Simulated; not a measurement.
# BSiNH (doublet): correlated methods under varied settings

Aim: run BSiNH (doublet) at one geometry under a spread of methods and options, and see what each costs and gives.

The runs use an electronic-structure code, Gaussian basis; the settings change from run to run.

22 further runs of the same task are left out: 10 that didn't finish, 12 set aside as unsound or not needed.

## 1. What is computed

The geometry is a PBE0/def2-TZVP stationary point (not a proven minimum).

4 atoms, charge 0, spin multiplicity 2.

Atoms are counted from 1 here; the program's logs count them from 0.

Bond lengths: B1–N2 1.266 Å, B1–H4 1.171 Å, N2–Si3 1.683 Å. Angles: N2–B1–H4 180.0°, B1–N2–Si3 180.0°.

## 2. CCSD on UHF/6-31G

in.yaml

```yaml
crystal:
  periodic: [false, false, false]
  atoms:
    - {symbol: B, position_ang: [0.000000, 0.000000, 0.760975]}
    - {symbol: N, position_ang: [0.000000, 0.000000, -0.505225]}
    - {symbol: Si, position_ang: [0.000000, 0.000000, -2.188225]}
    - {symbol: H, position_ang: [0.000000, 0.000000, 1.932475]}
basis:
  gaussian: {orbitals: 6-31G}
magnetization: {spin_polarized: true, initial_magnetization: 1}
correlation: {method: ccsd, electrons: outside_noble_gas}
```

On the command line:

```console
$ dft run in.yaml --threads 1 --pin off --events-out ev --progress --plain --max-ram 2393MiB
```

Standard output, cut to the lines that bear on the results:

```text
Functional definition: HF
  name "HF"
  cite "Fock, Z. Phys. 61, 126 (1930) doi:10.1007/BF01340294"
  parent pbe
[...]
430 factors; integrals over basis functions are off by at most 1.9e-4 eV
[...]
mean field -10029.04770920 eV, -368.5607053803 hartree, gradient 2.7e-6 eV, S^2 0.780636; 4 other end points of the search recorded, 0 dependent functions left out
7 core orbitals not correlated: weight in the atoms' cores, before any rotation towards them, 1.000 or more for the frozen orbitals, at most 0.000 for the correlated occupied ones
reference -10029.04770920 eV, -368.5607053803 hartree; 7, 6 occupied and 19, 20 virtual orbitals, 430 factors
second order -5.17885151 eV of doubles, -0.00000000 eV of singles
cycle   1  -5.26159291 eV  change   -8.3e-2 eV  update   9.8e-2
[...]
cycle  11  -5.66759743 eV  change   -3.9e-6 eV  update   1.2e-5
Total energy: -10034.71530663 eV, -368.7689857442 hartree
```

It took 0.78 s on 1 thread of Intel Xeon Platinum 8488C, shared host.

From the report: ⟨S²⟩ of the determinant 0.781 (pure doublet: 0.75); correlation -5.6676 eV; T1 0.023; largest double amplitude 0.09.

## 3. CCSD(T) on UHF/cc-pVDZ

Changes to in.yaml since step 2:

```diff
@@ -8,4 +8,4 @@
 basis:
-  gaussian: {orbitals: 6-31G}
+  gaussian: {orbitals: cc-pVDZ}
 magnetization: {spin_polarized: true, initial_magnetization: 1}
-correlation: {method: ccsd, electrons: outside_noble_gas}
+correlation: {method: ccsd_t, electrons: all}
```

Same command.

Standard output, cut to the lines that bear on the results:

```text
Functional definition: HF
  name "HF"
  cite "Fock, Z. Phys. 61, 126 (1930) doi:10.1007/BF01340294"
  parent pbe
[...]
496 factors; integrals over basis functions are off by at most 1.3e-3 eV
[...]
mean field -10030.92101581 eV, -368.6295481284 hartree, gradient 4.4e-6 eV, S^2 0.790222; 4 other end points of the search recorded, 0 dependent functions left out
reference -10030.92101581 eV, -368.6295481284 hartree; 14, 13 occupied and 37, 38 virtual orbitals, 496 factors
second order -8.30634957 eV of doubles, -0.00000000 eV of singles
cycle   1  -8.54782433 eV  change   -2.4e-1 eV  update   1.0e-1
[...]
cycle  11  -9.01375303 eV  change   -1.2e-5 eV  update   1.4e-5
perturbative correction -0.36529796 eV, -0.0134244524 hartree
Total energy: -10040.30006680 eV, -368.9742218950 hartree
```

It took 4.5 s on 1 thread of Intel Xeon Platinum 8488C, shared host.

From the report: ⟨S²⟩ of the determinant 0.790 (pure doublet: 0.75); correlation -9.3791 eV; T1 0.016; largest double amplitude 0.09.

## 4. CCSD on ROHF/6-31G*

Changes to in.yaml since step 3:

```diff
@@ -8,4 +8,4 @@
 basis:
-  gaussian: {orbitals: cc-pVDZ}
-magnetization: {spin_polarized: true, initial_magnetization: 1}
-correlation: {method: ccsd_t, electrons: all}
+  gaussian: {orbitals: "6-31G*"}
+magnetization: {spin_polarized: false, initial_magnetization: 1}
+correlation: {method: ccsd, electrons: valence, diis_vectors: 12}
```

Same command.

Standard output, cut to the lines that bear on the results:

```text
Functional definition: HF
  name "HF"
  cite "Fock, Z. Phys. 61, 126 (1930) doi:10.1007/BF01340294"
  parent pbe
[...]
476 factors; integrals over basis functions are off by at most 1.2e-3 eV
[...]
mean field -10030.28735301 eV, -368.6062614500 hartree, gradient 1.0e-6 eV, S^2 0.750000; 2 other end points of the search recorded, 0 dependent functions left out
[...]
7 core orbitals not correlated: weight in the atoms' cores, before any rotation towards them, 1.000 or more for the frozen orbitals, at most 0.000 for the correlated occupied ones
reference -10030.28735301 eV, -368.6062614500 hartree; 7, 6 occupied and 37, 38 virtual orbitals, 476 factors
second order -7.93618278 eV of doubles, -0.05295335 eV of singles
cycle   1  -8.18078192 eV  change   -1.9e-1 eV  update   9.9e-2
[...]
cycle  11  -8.61593745 eV  change   -3.7e-6 eV  update   7.4e-6
Total energy: -10038.90329045 eV, -368.9228913111 hartree
```

Run time: 1.4 s. Hardware: 1 thread of Intel Xeon Platinum 8488C, shared host.

From the report: correlation -8.6159 eV; T1 0.026; largest double amplitude 0.09.

## 5. CISD/def2-SVPD

Changes to in.yaml since step 4:

```diff
@@ -8,4 +8,7 @@
 basis:
-  gaussian: {orbitals: "6-31G*"}
+  gaussian: {orbitals: def2-SVPD}
 magnetization: {spin_polarized: false, initial_magnetization: 1}
-correlation: {method: ccsd, electrons: valence, diis_vectors: 12}
+correlation: {active_space: {ras: {orbitals: [6, 1, 58], electrons: 13, max_holes: 2, max_particles: 2}, fixed_orbitals: true}}
+accuracy: high
+scf: {lower_state_search: full}
+output: {forces: true}
```

Same command.

Standard output, cut to the lines that bear on the results:

```text
Functional definition: HF
  name "HF"
  cite "Fock, Z. Phys. 61, 126 (1930) doi:10.1007/BF01340294"
  parent pbe
[...]
1293 factors; integrals over basis functions are off by at most 3.2e-9 eV
[...]
mean field -10026.62699239 eV, -368.4717456784 hartree, gradient 2.3e-8 eV, S^2 0.750000; 8 other end points of the search recorded, 0 dependent functions left out
reference -10026.62699239 eV, -368.4717456784 hartree; 14, 13 occupied and 58, 59 virtual orbitals, 1293 factors
state -10034.87814266 eV, -368.7749698582 hartree
[...]
Total energy: -10034.87814266 eV, -368.7749698582 hartree
Atom 0 at     0.000000     0.000000     0.760975 Å, force     0.000000     0.000000    -0.035154 eV/Å
Atom 1 at     0.000000     0.000000    -0.505225 Å, force    -0.000000    -0.000000     1.107869 eV/Å
Atom 2 at     0.000000     0.000000    -2.188225 Å, force     0.000000     0.000000    -1.137851 eV/Å
Atom 3 at     0.000000     0.000000     1.932475 Å, force    -0.000000     0.000000     0.065136 eV/Å
Dipole moment:     0.000000    -0.000000     0.412740 e Å
```

It took 28 s on 1 thread of Intel Xeon Platinum 8488C, shared host; peak memory 0.74 GiB.

From the report: 85,854 determinants.

## 6. All runs side by side

| level | correlated | functions | energy (eV) | time |
| --- | --- | --- | --- | --- |
| CCSD on UHF/6-31G | outside noble gas | 33 | -10034.7153 | 0.78 s |
| CCSD(T) on UHF/cc-pVDZ | all | 51 | -10040.3001 | 4.5 s |
| CCSD on ROHF/6-31G* | valence | 51 | -10038.9033 | 1.4 s |
| CISD/def2-SVPD | outside noble gas | 72 | -10034.8781 | 28 s |

## 7. Outcome

```
quantity                      value
    runs                          4
quickest  CCSD on UHF/6-31G, 0.78 s
 slowest       CISD/def2-SVPD, 28 s
```

Total energies in different bases, with other cores or another treatment of relativity can't be set against each other. CISD/def2-SVPD took 36 times as long as CCSD on UHF/6-31G; the jobs differ in more than the method.
